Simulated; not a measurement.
# BH₄ (doublet): the correlation ladder at distance B1–H4 along a hydrogen transfer = 1.418 Å, cc-pVDZ, part 2 of 2

Gaussian basis; cc-pVDZ, core rule «outside noble gas», up to 1 orbitals frozen.

**13. CASSCF and MRCISD+Q, 7 electrons in 8 orbitals**

in.yaml reads:

```yaml
crystal:
  periodic: [false, false, false]
  atoms:
    - {symbol: B, position_ang: [-0.182505, 0.000000, 0.000000]}
    - {symbol: H, position_ang: [-0.779238, 1.033571, 0.000000]}
    - {symbol: H, position_ang: [-0.779238, -1.033571, 0.000000]}
    - {symbol: H, position_ang: [1.235495, 0.000000, 0.000000]}
    - {symbol: H, position_ang: [2.280495, 0.000000, 0.000000]}
basis:
  gaussian: {orbitals: cc-pVDZ}
magnetization: {spin_polarized: false, initial_magnetization: 1}
correlation: {method: fic_mrcisd_q, electrons: outside_noble_gas, active_space: {window: {electrons: 7, orbitals: 8}, shells: [{species: B, l: s, shell: 2}, {species: B, l: p, shell: 2}, {species: H, l: s, shell: 1}]}}
```

Run with:

```console
$ dft run in.yaml --threads 1 --pin off --events-out ev --progress --plain --max-ram 2816MiB --backend cpu
```

Output (excerpt; [...] marks lines left out):

```text
Functional definition: HF
  name "HF"
  cite "Fock, Z. Phys. 61, 126 (1930) doi:10.1007/BF01340294"
  parent pbe
[...]
604 factors; integrals over basis functions are off by at most 1.6e-7 eV
[...]
mean field -730.58816953 eV, -26.8486200197 hartree, gradient 2.0e-6 eV, S^2 0.750000; 0 other end points of the search recorded, 0 dependent functions left out
reference -730.58816953 eV, -26.8486200197 hartree; 5, 4 occupied and 29, 30 virtual orbitals, 604 factors
state -732.21635460 eV, -26.9084547175 hartree
contracted CI cycle   1: correlation 0.00000000 eV, 0.0000000000 hartree, residual 1.17e1 eV
contracted CI cycle   2: correlation -1.96349641 eV, -0.0721571620 hartree, residual 2.58e0 eV
contracted CI cycle   3: correlation -2.05770379 eV, -0.0756192194 hartree, residual 5.52e-1 eV
contracted CI cycle   4: correlation -2.06198165 eV, -0.0757764279 hartree, residual 1.31e-1 eV
contracted CI cycle   5: correlation -2.06220819 eV, -0.0757847531 hartree, residual 2.99e-2 eV
contracted CI cycle   6: correlation -2.06222003 eV, -0.0757851884 hartree, residual 6.98e-3 eV
contracted CI cycle   7: correlation -2.06222069 eV, -0.0757852124 hartree, residual 1.65e-3 eV
contracted CI cycle   8: correlation -2.06222072 eV, -0.0757852138 hartree, residual 4.18e-4 eV
state -732.21635460 eV, -26.9084547175 hartree; corrected -734.35541039 eV, -26.9870635677 hartree
Total energy: -734.35541039 eV, -26.9870635677 hartree
Checks for a lower state left out: starts, orbital_swaps
```

Wall time 2.8 s (1 thread of AMD EPYC 7R13, shared host); peak memory 0.25 GiB.

From the report: 990 determinants; active occupations 1.98, 1.98, 1.97, 1.00, 0.03, 0.02, 0.02, 0.01.

**14. CASSCF and NEVPT4(SD), 7 electrons in 8 orbitals**

in.yaml: that of step 13 with these lines changed.

```diff
@@ -11,2 +11,2 @@
 magnetization: {spin_polarized: false, initial_magnetization: 1}
-correlation: {method: fic_mrcisd_q, electrons: outside_noble_gas, active_space: {window: {electrons: 7, orbitals: 8}, shells: [{species: B, l: s, shell: 2}, {species: B, l: p, shell: 2}, {species: H, l: s, shell: 1}]}}
+correlation: {method: fic_nevpt4_sd, electrons: outside_noble_gas, active_space: {window: {electrons: 7, orbitals: 8}, shells: [{species: B, l: s, shell: 2}, {species: B, l: p, shell: 2}, {species: H, l: s, shell: 1}]}}
```

The command is unchanged.

Output:

```text
Functional definition: HF
  name "HF"
  cite "Fock, Z. Phys. 61, 126 (1930) doi:10.1007/BF01340294"
  parent pbe
  exchange = exact_x
  correlation = 0
604 factors; integrals over basis functions are off by at most 1.6e-7 eV
mean field evaluation 1: about -729.8420 eV, gradient 9.5e0 eV
mean field evaluation 2: about -729.8418 eV, gradient 9.5e0 eV
mean field evaluation 4: about -730.5518 eV, gradient 9.9e-1 eV
mean field evaluation 8: about -730.5882 eV, gradient 1.3e-2 eV
mean field -730.58816953 eV, -26.8486200197 hartree, gradient 2.0e-6 eV, S^2 0.750000; 0 other end points of the search recorded, 0 dependent functions left out
reference -730.58816953 eV, -26.8486200197 hartree; 5, 4 occupied and 29, 30 virtual orbitals, 604 factors
state -732.21635460 eV, -26.9084547175 hartree
state -732.21635460 eV, -26.9084547175 hartree; corrected -734.27276702 eV, -26.9840264799 hartree
Total energy: -734.27276702 eV, -26.9840264799 hartree
Checks for a lower state left out: starts, orbital_swaps
```

Wall time 3 s (1 thread of AMD EPYC 7R13, shared host); peak memory 0.26 GiB.

From the report: 990 determinants; active occupations 1.98, 1.98, 1.97, 1.00, 0.03, 0.02, 0.02, 0.01.

**15. CASSCF and NEVPT2, 7 electrons in 8 orbitals**

in.yaml: that of step 14 with these lines changed.

```diff
@@ -11,2 +11,2 @@
 magnetization: {spin_polarized: false, initial_magnetization: 1}
-correlation: {method: fic_nevpt4_sd, electrons: outside_noble_gas, active_space: {window: {electrons: 7, orbitals: 8}, shells: [{species: B, l: s, shell: 2}, {species: B, l: p, shell: 2}, {species: H, l: s, shell: 1}]}}
+correlation: {method: sc_nevpt2, electrons: outside_noble_gas, active_space: {window: {electrons: 7, orbitals: 8}, shells: [{species: B, l: s, shell: 2}, {species: B, l: p, shell: 2}, {species: H, l: s, shell: 1}]}}
```

Launched as before.

Output:

```text
Functional definition: HF
  name "HF"
  cite "Fock, Z. Phys. 61, 126 (1930) doi:10.1007/BF01340294"
  parent pbe
  exchange = exact_x
  correlation = 0
604 factors; integrals over basis functions are off by at most 1.6e-7 eV
mean field evaluation 1: about -729.8420 eV, gradient 9.5e0 eV
mean field evaluation 2: about -729.8418 eV, gradient 9.5e0 eV
mean field evaluation 4: about -730.5518 eV, gradient 9.9e-1 eV
mean field evaluation 8: about -730.5882 eV, gradient 1.3e-2 eV
mean field -730.58816953 eV, -26.8486200197 hartree, gradient 2.0e-6 eV, S^2 0.750000; 0 other end points of the search recorded, 0 dependent functions left out
reference -730.58816953 eV, -26.8486200197 hartree; 5, 4 occupied and 29, 30 virtual orbitals, 604 factors
state -732.21635460 eV, -26.9084547175 hartree
state -732.21635460 eV, -26.9084547175 hartree; corrected -733.75235868 eV, -26.9649018263 hartree
Total energy: -733.75235868 eV, -26.9649018263 hartree
Checks for a lower state left out: starts, orbital_swaps
```

It took 2 s on 1 thread of AMD EPYC 7R13, shared host.

From the report: 990 determinants; active occupations 1.98, 1.98, 1.97, 1.00, 0.03, 0.02, 0.02, 0.01.

**16. Full CI**

in.yaml: that of step 15 with these lines changed.

```diff
@@ -11,2 +11,2 @@
 magnetization: {spin_polarized: false, initial_magnetization: 1}
-correlation: {method: sc_nevpt2, electrons: outside_noble_gas, active_space: {window: {electrons: 7, orbitals: 8}, shells: [{species: B, l: s, shell: 2}, {species: B, l: p, shell: 2}, {species: H, l: s, shell: 1}]}}
+correlation: {method: fci, electrons: outside_noble_gas}
```

Run with:

```console
$ dft run in.yaml --threads 2 --pin off --events-out ev --progress --plain --max-ram 16896MiB --backend cuda --devices 0, --max-vram 18GiB
```

Output:

```text
Functional definition: HF
  name "HF"
  cite "Fock, Z. Phys. 61, 126 (1930) doi:10.1007/BF01340294"
  parent pbe
  exchange = exact_x
  correlation = 0
604 factors; integrals over basis functions are off by at most 1.6e-7 eV
mean field evaluation 1: about -729.8420 eV, gradient 9.5e0 eV
mean field evaluation 2: about -729.8418 eV, gradient 9.5e0 eV
mean field evaluation 4: about -730.5518 eV, gradient 9.9e-1 eV
mean field evaluation 8: about -730.5882 eV, gradient 1.3e-2 eV
mean field -730.58816953 eV, -26.8486200197 hartree, gradient 2.0e-6 eV, S^2 0.750000; 0 other end points of the search recorded, 0 dependent functions left out
mean field evaluation 16: about -730.6109 eV, gradient 3.2e0 eV
1 core orbitals not correlated: weight in the atoms' cores, before any rotation towards them, 1.000 or more for the frozen orbitals, at most 0.000 for the correlated occupied ones
reference -730.58816953 eV, -26.8486200197 hartree; 4, 3 occupied and 29, 30 virtual orbitals, 604 factors
state -734.36446455 eV, -26.9873963020 hartree
Total energy: -734.36446455 eV, -26.9873963020 hartree
```

It took 10 s on 1 × H100 (card shared with other runs) with 2 threads of AMD EPYC 7R13, shared host; peak host memory 0.88 GiB.

From the report: 55,991,320 determinants, symmetry A1.

**17. Natural occupations**

Natural occupations of the FCI state about the gap (report; correlated orbitals 1 to 10): 1.960, 1.956, 1.949, 0.993, 0.029, 0.019, 0.018, 0.017, 0.009, 0.009. The count of effectively unpaired electrons, Σ n²(2 − n)², is 1.03; a single determinant of this spin has 1.

**18. Misses and costs**

The yardstick is full CI for this spin, exact in this basis with these frozen cores. Rows without a time come out of other runs: HF, MP2 and CCSD of CCSD(T), CCSDT of CCSDT(Q), CASSCF and MRCISD of the multireference runs. The times of RCCSD(T), UCCSD(T) include forces.

Differences are taken before rounding.

```tsv
method	energy from the lowest RHF (kJ/mol)	from FCI (kJ/mol)	time
RHF	0.0	+364.4	
UHF	-20.4	+343.9	
RMP2	-283.2	+81.2	
UMP2	-282.3	+82.1	
CISD	-343.1	+21.3	0.73 s
RCCSD	-357.0	+7.4	
UCCSD	-357.4	+7.0	
RCCSD(T)	-362.8	+1.6	2 s
UCCSD(T)	-362.7	+1.6	1.2 s
BCCD(T)	-362.8	+1.6	1.1 s
RCCSDT	-364.2	+0.2	
UCCSDT	-364.2	+0.2	
RCCSDT(Q)	-364.3	0.0	4.6 s
UCCSDT(Q)	-364.3	0.0	4.5 s
RCCSDTQ	-364.4	0.0	8.5 s (GPU)
UCCSDTQ	-364.4	0.0	10 s (GPU)
CASSCF pair	-62.2	+302.2	
NEVPT2 pair	-290.4	+73.9	0.43 s
CASSCF valence	-157.1	+207.3	
NEVPT2 valence	-305.3	+59.1	2 s
NEVPT4(SD) valence	-355.5	+8.8	3 s
MRCISD valence	-356.1	+8.3	
MRCISD+Q valence	-363.5	+0.9	2.8 s
FCI	-364.4	0	10 s (GPU)
```

Some runs used a GPU and others CPU threads alone; cost is compared among the CPU runs only.

Among the levels timed on like hardware, those that no quicker one beats, quickest first: NEVPT2 pair (0.43 s, +73.9 kJ/mol); CISD (0.73 s, +21.3 kJ/mol); BCCD(T) (1.1 s, +1.6 kJ/mol); MRCISD+Q valence (2.8 s, +0.9 kJ/mol); UCCSDT(Q) (4.5 s, 0.0 kJ/mol).

Not comparable, so not listed: CASSCF and MRCISD+Q, 3 electrons in 3 orbitals (they don't share determinant, frozen orbitals or solution with the rows shown, or repeat one).

**19. Results**

This closing draws on all 2 parts.

| quantity | value |
| --- | --- |
| FCI below the RHF energy | -3.7763 eV |
| RMP2 from FCI | +81.2 kJ/mol |
| UMP2 from FCI | +82.1 kJ/mol |
| RCCSD from FCI | +7.4 kJ/mol |
| RCCSD(T) from FCI | +1.6 kJ/mol |
| UCCSD(T) from FCI | +1.6 kJ/mol |
| RCCSDT(Q) from FCI | 0.0 kJ/mol |
| UCCSDT(Q) from FCI | 0.0 kJ/mol |
| NEVPT2 pair from FCI | +73.9 kJ/mol |
| NEVPT2 valence from FCI | +59.1 kJ/mol |
| NEVPT4(SD) valence from FCI | +8.8 kJ/mol |
| levels within 1 kcal/mol (43 meV) | RCCSD(T), UCCSD(T), BCCD(T), RCCSDT, UCCSDT, RCCSDT(Q), UCCSDT(Q), RCCSDTQ, UCCSDTQ, MRCISD+Q valence |
| T1 diagnostic | 0.025 |
| effectively unpaired electrons | 1.03 |

**Reading.** RCCSD(T) misses by +1.6 kJ/mol, 0.4 % of the correlation energy. One determinant dominates. Of the multireference levels listed MRCISD+Q valence comes nearest in total energy (+0.9 kJ/mol), which doesn't show that its space is the better one. These misses are within one basis, not against nature; the frozen cores of restricted and unrestricted runs differ, which can shift their rows.

UCCSDT(Q) reaches 0.0 kJ/mol from the reference in 4.5 s; the quickest level in the cost chart, NEVPT2 pair, takes 0.43 s and misses by 73.9 kJ/mol.
